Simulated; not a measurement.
Chalcopyrite AgGaSe2 was calculated with r²SCAN+rVV10 (plane waves, PAW).

Numerical settings: plane-wave cutoff 560 eV, 8×8×8 k mesh, Fermi–Dirac smearing 0.01 eV, no spin polarisation, scalar-relativistic PAW data made under PBE.

Response to compression and expansion:

Shape and atoms are relaxed at each volume.

```csv
V (Å³/atom),P (GPa),direct gap at Γ (eV),c (Å),a (Å)
23.492,2.72,0.968,10.684,5.931
23.982,1.29,0.904,10.807,5.959
24.471,0.00,0.845,10.914,5.990
24.961,-1.15,0.791,11.005,6.024
25.450,-2.17,0.739,11.101,6.056
```

A straight line through the gaps at Γ against ln V gives a volume deformation potential dE_g(Γ)/d ln V of -2.9 eV: the gap at Γ widens under compression.

Measured, for comparison: band gap 1.83 eV (temperature not stated, not corrected to a static lattice, direct or pseudo-direct at Γ; as tabulated in Ghosh et al. (2024), arXiv:2401.16805).

Note: the bulk modulus comes from volumes at which shape and atoms were relaxed.

Spin–orbit coupling is not included.
